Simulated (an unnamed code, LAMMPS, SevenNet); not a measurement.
**Elastic constant C12 of rock-salt BaO: levels of theory against measurement**

Reference value: 50.0 GPa (measured, temperature not stated, no zero-point or thermal correction; as tabulated in Oses et al. (2018), arXiv:1811.08464).

```tsv
level (code)	value (GPa)	cell (Å³/atom)
ionic model bush1994 (shell model, LAMMPS)	63.6	20.74
ionic model lewis1985c (shell model, LAMMPS)	57.3	21.11
SevenNet-0 (SevenNet)	48.0	22.03
SevenNet-l3i5 (SevenNet)	(withheld)	22.09
LDA (unnamed code)	(withheld)	20.06
PBE (unnamed code)	(withheld)	21.65
PBEsol (unnamed code)	49.1	20.68
B3LYP (VWN-RPA form) (unnamed code)	48.0	21.95
LC-ωPBE (unnamed code)	49.1	21.10
PBE0 (unnamed code)	50.2	21.15
Hartree–Fock (unnamed code)	49.9	22.38
```

Q: Some entries are withheld; supply them.

A: 
- SevenNet-l3i5 (SevenNet), value (GPa): 45.3
- LDA (unnamed code), value (GPa): 52.5
- PBE (unnamed code), value (GPa): 46.0

Differences against the reference: ionic model bush1994 +27 %, ionic model lewis1985c +14.6 %, SevenNet-0 -4.0 %, SevenNet-l3i5 -9.4 %, LDA +5.0 %, PBE -8.0 %, PBEsol -1.8 %, B3LYP (VWN-RPA form) -4.0 %, LC-ωPBE -1.8 %, PBE0 +0.4 %, Hartree–Fock -0.2 %.

Leaving aside ionic model bush1994, ionic model lewis1985c, which can be fitted to such values or carry a doubt: The reference's temperature isn't stated, so close values are not ranked against it.

The reference has no zero-point or thermal correction, while the calculations are for a static lattice, so the differences are not the levels' errors alone.  Each level is taken at its own relaxed cell. The unnamed code's density-functional and Hartree–Fock values are scalar-relativistic unless marked +SOC, with PAW data made under PBE.

Empirical potentials (ionic model bush1994, ionic model lewis1985c) are fitted to chosen data, which need not cover the solid at hand: agreement can be built in, and what lay outside the fit can be far off. Machine-learned potentials (SevenNet-0, SevenNet-l3i5) are trained on DFT data, which may include these solids.

Differences are worked out from the printed values.
